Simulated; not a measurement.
# CH2Al (sextet): one geometry, many settings, part 2 of 3

Gaussian basis; the settings change from run to run. Earlier steps stand in the parts before.

## (7) MRCISD+Q(relaxed)(7,6)/6-31G

File in.yaml:

```yaml
crystal:
  periodic: [false, false, false]
  atoms:
    - {symbol: Al, position_ang: [0.000000, 0.000000, 0.527635]}
    - {symbol: C, position_ang: [0.000000, 0.000000, -1.397228]}
    - {symbol: H, position_ang: [0.000000, 1.398998, 1.262610]}
    - {symbol: H, position_ang: [0.000000, -1.398998, 1.262610]}
basis:
  gaussian: {orbitals: 6-31G}
magnetization: {spin_polarized: false, initial_magnetization: 5}
correlation: {method: fic_mrcisd_q_relaxed, electrons: outside_noble_gas, active_space: {window: {electrons: 7, orbitals: 6}, states: [{multiplicity: 6, weights: [0.5, 1, 0.5, 1]}]}}
scf: {lower_state_search: full}
```

Started as:

```sh
> dft run in.yaml --threads 1 --pin off --events-out ev --progress --plain --max-ram 2393MiB
```

Standard output:

```text
Functional definition: HF
  name "HF"
  cite "Fock, Z. Phys. 61, 126 (1930) doi:10.1007/BF01340294"
  parent pbe
  exchange = exact_x
  correlation = 0
577 factors; integrals over basis functions are off by at most 1.8e-7 eV
mean field evaluation 1: about -7632.0145 eV, gradient 1.1e1 eV
mean field evaluation 2: about -7632.0207 eV, gradient 1.1e1 eV
mean field evaluation 4: about -7633.5868 eV, gradient 1.8e0 eV
mean field evaluation 8: about -7633.6548 eV, gradient 8.8e-4 eV
mean field evaluation 16: about -7633.6548 eV, gradient 6.7e-5 eV
mean field evaluation 32: about -7633.8324 eV, gradient 1.9e-6 eV
mean field evaluation 64: about -7633.8222 eV, gradient 4.4e-1 eV
mean field evaluation 96: about -7608.0740 eV, gradient 5.2e1 eV
mean field evaluation 128: about -7630.4918 eV, gradient 1.2e0 eV
mean field evaluation 160: about -7633.6548 eV, gradient 3.8e-5 eV
mean field evaluation 192: about -7630.5037 eV, gradient 2.2e0 eV
mean field -7633.83239777 eV, -280.5381662205 hartree, gradient 2.0e-6 eV, S^2 8.750000; 11 other end points of the search recorded, 0 dependent functions left out
reference -7633.65479235 eV, -280.5316393419 hartree; 13, 8 occupied and 13, 18 virtual orbitals, 577 factors
state -7633.39655355 eV, -280.5221492409 hartree
state -7631.34241282 eV, -280.4466609616 hartree
state -7626.41411506 eV, -280.2655493594 hartree
state -7624.71887250 eV, -280.2032503442 hartree
contracted CI cycle   1: correlation 0.00000000 eV, 0.0000000000 hartree, residual 1.03e1 eV
contracted CI cycle   2: correlation -2.56258575 eV, -0.0941732891 hartree, residual 2.40e0 eV
contracted CI cycle   3: correlation -2.72784385 eV, -0.1002464126 hartree, residual 7.47e-1 eV
contracted CI cycle   4: correlation -2.74247267 eV, -0.1007840115 hartree, residual 2.48e-1 eV
contracted CI cycle   5: correlation -2.74414849 eV, -0.1008455969 hartree, residual 8.74e-2 eV
contracted CI cycle   6: correlation -2.74440472 eV, -0.1008550134 hartree, residual 3.44e-2 eV
contracted CI cycle   7: correlation -2.74443806 eV, -0.1008562385 hartree, residual 1.21e-2 eV
contracted CI cycle   8: correlation -2.74444201 eV, -0.1008563836 hartree, residual 4.17e-3 eV
contracted CI cycle   9: correlation -2.74444245 eV, -0.1008563998 hartree, residual 1.21e-3 eV
state -7633.39655355 eV, -280.5221492409 hartree; corrected -7636.42614901 eV, -280.6334848204 hartree
contracted CI cycle   1: correlation 0.00000000 eV, 0.0000000000 hartree, residual 1.11e1 eV
contracted CI cycle   2: correlation -3.09382844 eV, -0.1136960980 hartree, residual 2.85e0 eV
contracted CI cycle   3: correlation -3.35077790 eV, -0.1231388167 hartree, residual 9.58e-1 eV
contracted CI cycle   4: correlation -3.37745322 eV, -0.1241191164 hartree, residual 3.69e-1 eV
contracted CI cycle   5: correlation -3.38169808 eV, -0.1242751121 hartree, residual 1.53e-1 eV
contracted CI cycle   6: correlation -3.38254350 eV, -0.1243061809 hartree, residual 6.67e-2 eV
contracted CI cycle   7: correlation -3.38272237 eV, -0.1243127542 hartree, residual 3.62e-2 eV
contracted CI cycle   8: correlation -3.38278542 eV, -0.1243150712 hartree, residual 2.24e-2 eV
contracted CI cycle   9: correlation -3.38280562 eV, -0.1243158137 hartree, residual 9.81e-3 eV
contracted CI cycle  10: correlation -3.38280879 eV, -0.1243159300 hartree, residual 3.79e-3 eV
contracted CI cycle  11: correlation -3.38280919 eV, -0.1243159449 hartree, residual 1.43e-3 eV
contracted CI cycle  12: correlation -3.38280925 eV, -0.1243159470 hartree, residual 5.21e-4 eV
state -7631.34241282 eV, -280.4466609616 hartree; corrected -7635.23434212 eV, -280.5896867250 hartree
contracted CI cycle   1: correlation 0.00000000 eV, 0.0000000000 hartree, residual 1.01e1 eV
contracted CI cycle   2: correlation -3.14145267 eV, -0.1154462562 hartree, residual 3.48e0 eV
contracted CI cycle   3: correlation -0.93109385 eV, -0.0342170679 hartree, residual 8.01e0 eV
contracted CI cycle   4: correlation -2.62047395 eV, -0.0963006413 hartree, residual 1.89e0 eV
contracted CI cycle   5: correlation -2.75835082 eV, -0.1013675231 hartree, residual 8.93e-1 eV
contracted CI cycle   6: correlation -2.80931537 eV, -0.1032404355 hartree, residual 7.26e-1 eV
contracted CI cycle   7: correlation -2.66932221 eV, -0.0980957820 hartree, residual 2.75e0 eV
contracted CI cycle   8: correlation -2.79132197 eV, -0.1025791904 hartree, residual 5.64e-1 eV
contracted CI cycle   9: correlation -2.81961395 eV, -0.1036189013 hartree, residual 6.58e-1 eV
contracted CI cycle  10: correlation -2.77068541 eV, -0.1018208107 hartree, residual 9.12e-1 eV
contracted CI cycle  11: correlation -2.79587667 eV, -0.1027465724 hartree, residual 2.98e-1 eV
contracted CI cycle  12: correlation -2.80041648 eV, -0.1029134075 hartree, residual 1.89e-1 eV
contracted CI cycle  13: correlation -2.76451655 eV, -0.1015941094 hartree, residual 2.85e0 eV
contracted CI cycle  14: correlation -2.79966855 eV, -0.1028859214 hartree, residual 1.31e-1 eV
contracted CI cycle  15: correlation -2.80055849 eV, -0.1029186261 hartree, residual 7.42e-2 eV
contracted CI cycle  16: correlation -2.80100441 eV, -0.1029350134 hartree, residual 6.48e-2 eV
contracted CI cycle  17: correlation -2.79991115 eV, -0.1028948370 hartree, residual 2.54e-1 eV
contracted CI cycle  18: correlation -2.80088806 eV, -0.1029307377 hartree, residual 4.88e-2 eV
contracted CI cycle  19: correlation -2.80100765 eV, -0.1029351326 hartree, residual 2.63e-2 eV
contracted CI cycle  20: correlation -2.80105583 eV, -0.1029369032 hartree, residual 2.05e-2 eV
contracted CI cycle  21: correlation -2.80094580 eV, -0.1029328595 hartree, residual 8.24e-2 eV
contracted CI cycle  22: correlation -2.80103937 eV, -0.1029362984 hartree, residual 1.43e-2 eV
contracted CI cycle  23: correlation -2.80105232 eV, -0.1029367740 hartree, residual 1.02e-2 eV
contracted CI cycle  24: correlation -2.80107230 eV, -0.1029375083 hartree, residual 2.45e-2 eV
contracted CI cycle  25: correlation -2.80104632 eV, -0.1029365537 hartree, residual 1.32e-2 eV
contracted CI cycle  26: correlation -2.80105412 eV, -0.1029368404 hartree, residual 7.06e-3 eV
contracted CI cycle  27: correlation -2.80117730 eV, -0.1029413671 hartree, residual 2.46e-1 eV
contracted CI cycle  28: correlation -2.80105143 eV, -0.1029367413 hartree, residual 5.92e-3 eV
contracted CI cycle  29: correlation -2.80105372 eV, -0.1029368258 hartree, residual 4.71e-3 eV
contracted CI cycle  30: correlation -2.80106061 eV, -0.1029370788 hartree, residual 1.66e-2 eV
contracted CI cycle  31: correlation -2.80105001 eV, -0.1029366891 hartree, residual 8.76e-3 eV
contracted CI cycle  32: correlation -2.80105739 eV, -0.1029369605 hartree, residual 1.15e-2 eV
contracted CI cycle  33: correlation -2.80111488 eV, -0.1029390733 hartree, residual 5.73e-2 eV
contracted CI cycle  34: correlation -2.80100568 eV, -0.1029350603 hartree, residual 2.29e-2 eV
contracted CI cycle  35: correlation -2.80104300 eV, -0.1029364315 hartree, residual 2.69e-2 eV
contracted CI cycle  36: correlation -2.80099318 eV, -0.1029346009 hartree, residual 2.16e-2 eV
contracted CI cycle  37: correlation -2.80100683 eV, -0.1029351026 hartree, residual 7.38e-3 eV
contracted CI cycle  38: correlation -2.80101001 eV, -0.1029352192 hartree, residual 5.38e-3 eV
contracted CI cycle  39: correlation -2.80099896 eV, -0.1029348132 hartree, residual 3.17e-2 eV
contracted CI cycle  40: correlation -2.80100929 eV, -0.1029351929 hartree, residual 4.06e-3 eV
contracted CI cycle  41: correlation -2.80101016 eV, -0.1029352246 hartree, residual 2.38e-3 eV
contracted CI cycle  42: correlation -2.80101057 eV, -0.1029352398 hartree, residual 2.00e-3 eV
contracted CI cycle  43: correlation -2.80100973 eV, -0.1029352089 hartree, residual 6.12e-3 eV
contracted CI cycle  44: correlation -2.80101041 eV, -0.1029352338 hartree, residual 1.38e-3 eV
contracted CI cycle  45: correlation -2.80101056 eV, -0.1029352395 hartree, residual 1.44e-3 eV
contracted CI cycle  46: correlation -2.80101015 eV, -0.1029352246 hartree, residual 3.43e-3 eV
contracted CI cycle  47: correlation -2.80101045 eV, -0.1029352353 hartree, residual 9.45e-4 eV
contracted CI cycle  48: correlation -2.80101050 eV, -0.1029352373 hartree, residual 6.90e-4 eV
contracted CI cycle  49: correlation -2.80101036 eV, -0.1029352322 hartree, residual 3.13e-3 eV
contracted CI cycle  50: correlation -2.80101049 eV, -0.1029352368 hartree, residual 4.50e-4 eV
contracted CI cycle  51: correlation -2.80101049 eV, -0.1029352371 hartree, residual 2.09e-4 eV
contracted CI cycle  52: correlation -2.80101050 eV, -0.1029352372 hartree, residual 1.83e-4 eV
contracted CI cycle  53: correlation -2.80101049 eV, -0.1029352370 hartree, residual 2.66e-4 eV
contracted CI cycle  54: correlation -2.80101050 eV, -0.1029352371 hartree, residual 8.42e-5 eV
contracted CI cycle  55: correlation -2.80101050 eV, -0.1029352371 hartree, residual 4.34e-5 eV
contracted CI cycle  56: correlation -2.80101050 eV, -0.1029352371 hartree, residual 6.42e-5 eV
contracted CI cycle  57: correlation -2.80101050 eV, -0.1029352371 hartree, residual 5.03e-5 eV
contracted CI cycle  58: correlation -2.80101050 eV, -0.1029352371 hartree, residual 1.86e-5 eV
state -7626.41411506 eV, -280.2655493594 hartree; corrected -7629.74779998 eV, -280.3880600203 hartree
contracted CI cycle   1: correlation 0.00000000 eV, 0.0000000000 hartree, residual 1.16e1 eV
contracted CI cycle   2: correlation -3.60075001 eV, -0.1323251223 hartree, residual 3.32e0 eV
contracted CI cycle   3: correlation -4.05716554 eV, -0.1490980835 hartree, residual 1.36e0 eV
contracted CI cycle   4: correlation -4.19174632 eV, -0.1540438361 hartree, residual 1.07e0 eV
contracted CI cycle   5: correlation -4.24919509 eV, -0.1561550393 hartree, residual 6.13e-1 eV
contracted CI cycle   6: correlation -4.22343473 eV, -0.1552083637 hartree, residual 4.88e0 eV
contracted CI cycle   7: correlation -4.22565707 eV, -0.1552900329 hartree, residual 4.12e0 eV
contracted CI cycle   8: correlation -4.26436407 eV, -0.1567124892 hartree, residual 8.37e-1 eV
contracted CI cycle   9: correlation -4.26464124 eV, -0.1567226749 hartree, residual 6.64e-1 eV
contracted CI cycle  10: correlation -4.22451774 eV, -0.1552481636 hartree, residual 3.87e0 eV
contracted CI cycle  11: correlation -4.25600906 eV, -0.1564054483 hartree, residual 3.73e-1 eV
contracted CI cycle  12: correlation -4.26160622 eV, -0.1566111399 hartree, residual 6.17e-1 eV
contracted CI cycle  13: correlation -4.28057573 eV, -0.1573082566 hartree, residual 1.68e0 eV
contracted CI cycle  14: correlation -4.28132428 eV, -0.1573357652 hartree, residual 2.02e0 eV
contracted CI cycle  15: correlation -4.26231123 eV, -0.1566370487 hartree, residual 6.72e-1 eV
contracted CI cycle  16: correlation -4.26255900 eV, -0.1566461538 hartree, residual 4.71e-1 eV
contracted CI cycle  17: correlation -4.26220253 eV, -0.1566330539 hartree, residual 2.29e-1 eV
contracted CI cycle  18: correlation -4.26289484 eV, -0.1566584958 hartree, residual 4.26e-1 eV
contracted CI cycle  19: correlation -4.26556159 eV, -0.1567564970 hartree, residual 3.81e-1 eV
contracted CI cycle  20: correlation -4.26561884 eV, -0.1567586011 hartree, residual 3.13e-1 eV
contracted CI cycle  21: correlation -4.26305837 eV, -0.1566645056 hartree, residual 4.80e-1 eV
contracted CI cycle  22: correlation -4.26408199 eV, -0.1567021229 hartree, residual 9.95e-2 eV
contracted CI cycle  23: correlation -4.26464606 eV, -0.1567228521 hartree, residual 3.51e-1 eV
contracted CI cycle  24: correlation -4.26254229 eV, -0.1566455399 hartree, residual 7.68e-1 eV
contracted CI cycle  25: correlation -4.26436141 eV, -0.1567123913 hartree, residual 2.94e-1 eV
contracted CI cycle  26: correlation -4.26466180 eV, -0.1567234303 hartree, residual 8.88e-2 eV
contracted CI cycle  27: correlation -4.26478865 eV, -0.1567280922 hartree, residual 3.40e-1 eV
contracted CI cycle  28: correlation -4.26458798 eV, -0.1567207177 hartree, residual 3.75e-2 eV
contracted CI cycle  29: correlation -4.26465286 eV, -0.1567231020 hartree, residual 8.08e-2 eV
contracted CI cycle  30: correlation -4.26478872 eV, -0.1567280947 hartree, residual 9.63e-2 eV
contracted CI cycle  31: correlation -4.26480308 eV, -0.1567286222 hartree, residual 1.45e-1 eV
contracted CI cycle  32: correlation -4.26467685 eV, -0.1567239837 hartree, residual 4.50e-2 eV
contracted CI cycle  33: correlation -4.26468497 eV, -0.1567242819 hartree, residual 1.92e-2 eV
contracted CI cycle  34: correlation -4.26468069 eV, -0.1567241247 hartree, residual 4.58e-2 eV
contracted CI cycle  35: correlation -4.26468174 eV, -0.1567241633 hartree, residual 5.55e-2 eV
contracted CI cycle  36: correlation -4.26471088 eV, -0.1567252341 hartree, residual 3.59e-2 eV
contracted CI cycle  37: correlation -4.26471313 eV, -0.1567253167 hartree, residual 2.14e-2 eV
contracted CI cycle  38: correlation -4.26470485 eV, -0.1567250124 hartree, residual 3.64e-2 eV
contracted CI cycle  39: correlation -4.26470956 eV, -0.1567251856 hartree, residual 8.29e-3 eV
contracted CI cycle  40: correlation -4.26471618 eV, -0.1567254290 hartree, residual 3.80e-2 eV
contracted CI cycle  41: correlation -4.26472823 eV, -0.1567258718 hartree, residual 5.71e-2 eV
contracted CI cycle  42: correlation -4.26471057 eV, -0.1567252227 hartree, residual 3.81e-2 eV
contracted CI cycle  43: correlation -4.26471463 eV, -0.1567253721 hartree, residual 5.82e-3 eV
contracted CI cycle  44: correlation -4.26471477 eV, -0.1567253770 hartree, residual 3.62e-3 eV
contracted CI cycle  45: correlation -4.26471463 eV, -0.1567253718 hartree, residual 6.34e-3 eV
contracted CI cycle  46: correlation -4.26471514 eV, -0.1567253908 hartree, residual 1.02e-2 eV
contracted CI cycle  47: correlation -4.26471649 eV, -0.1567254404 hartree, residual 6.75e-3 eV
contracted CI cycle  48: correlation -4.26471650 eV, -0.1567254405 hartree, residual 6.22e-3 eV
contracted CI cycle  49: correlation -4.26471616 eV, -0.1567254282 hartree, residual 2.46e-3 eV
contracted CI cycle  50: correlation -4.26471629 eV, -0.1567254330 hartree, residual 2.84e-3 eV
contracted CI cycle  51: correlation -4.26472221 eV, -0.1567256504 hartree, residual 9.63e-2 eV
contracted CI cycle  52: correlation -4.26472307 eV, -0.1567256819 hartree, residual 1.00e-1 eV
contracted CI cycle  53: correlation -4.26471653 eV, -0.1567254417 hartree, residual 3.86e-3 eV
contracted CI cycle  54: correlation -4.26471659 eV, -0.1567254440 hartree, residual 1.44e-3 eV
contracted CI cycle  55: correlation -4.26471658 eV, -0.1567254436 hartree, residual 3.74e-3 eV
contracted CI cycle  56: correlation -4.26471659 eV, -0.1567254438 hartree, residual 2.22e-3 eV
contracted CI cycle  57: correlation -4.26471667 eV, -0.1567254469 hartree, residual 3.24e-3 eV
contracted CI cycle  58: correlation -4.26471672 eV, -0.1567254489 hartree, residual 1.89e-3 eV
contracted CI cycle  59: correlation -4.26471683 eV, -0.1567254528 hartree, residual 1.30e-2 eV
contracted CI cycle  60: correlation -4.26471669 eV, -0.1567254477 hartree, residual 5.03e-4 eV
contracted CI cycle  61: correlation -4.26471671 eV, -0.1567254483 hartree, residual 1.46e-3 eV
contracted CI cycle  62: correlation -4.26471721 eV, -0.1567254667 hartree, residual 2.58e-2 eV
contracted CI cycle  63: correlation -4.26471660 eV, -0.1567254444 hartree, residual 9.54e-3 eV
contracted CI cycle  64: correlation -4.26471671 eV, -0.1567254485 hartree, residual 6.79e-4 eV
contracted CI cycle  65: correlation -4.26471672 eV, -0.1567254486 hartree, residual 4.18e-4 eV
contracted CI cycle  66: correlation -4.26471672 eV, -0.1567254486 hartree, residual 3.78e-4 eV
contracted CI cycle  67: correlation -4.26471672 eV, -0.1567254486 hartree, residual 5.82e-4 eV
contracted CI cycle  68: correlation -4.26471672 eV, -0.1567254488 hartree, residual 5.60e-4 eV
contracted CI cycle  69: correlation -4.26471672 eV, -0.1567254488 hartree, residual 4.16e-4 eV
contracted CI cycle  70: correlation -4.26471672 eV, -0.1567254487 hartree, residual 5.28e-4 eV
contracted CI cycle  71: correlation -4.26471672 eV, -0.1567254487 hartree, residual 1.24e-4 eV
contracted CI cycle  72: correlation -4.26471672 eV, -0.1567254488 hartree, residual 9.04e-4 eV
contracted CI cycle  73: correlation -4.26471669 eV, -0.1567254477 hartree, residual 7.47e-3 eV
contracted CI cycle  74: correlation -4.26471672 eV, -0.1567254488 hartree, residual 4.32e-4 eV
contracted CI cycle  75: correlation -4.26471672 eV, -0.1567254488 hartree, residual 1.29e-4 eV
contracted CI cycle  76: correlation -4.26471672 eV, -0.1567254488 hartree, residual 5.19e-4 eV
contracted CI cycle  77: correlation -4.26471672 eV, -0.1567254488 hartree, residual 9.39e-5 eV
contracted CI cycle  78: correlation -4.26471672 eV, -0.1567254488 hartree, residual 1.92e-4 eV
contracted CI cycle  79: correlation -4.26471672 eV, -0.1567254488 hartree, residual 2.36e-4 eV
contracted CI cycle  80: correlation -4.26471672 eV, -0.1567254488 hartree, residual 1.56e-4 eV
contracted CI cycle  81: correlation -4.26471672 eV, -0.1567254488 hartree, residual 1.78e-4 eV
contracted CI cycle  82: correlation -4.26471672 eV, -0.1567254488 hartree, residual 6.49e-4 eV
contracted CI cycle  83: correlation -4.26471672 eV, -0.1567254488 hartree, residual 2.15e-4 eV
contracted CI cycle  84: correlation -4.26471672 eV, -0.1567254488 hartree, residual 2.44e-4 eV
contracted CI cycle  85: correlation -4.26471672 eV, -0.1567254488 hartree, residual 9.35e-5 eV
state -7624.71887250 eV, -280.2032503442 hartree; corrected -7632.08398191 eV, -280.4739131229 hartree
Total energy: -7633.46843284 eV, -280.5247907561 hartree
```

Run time: 3.8 s. Hardware: 1 thread of Intel Xeon Platinum 8488C, shared host.

From the report: 2 determinants; active occupations (of the averaged states) 1.33, 1.33, 1.17, 1.17, 1.00, 1.00.

[end of part 2 of 3]
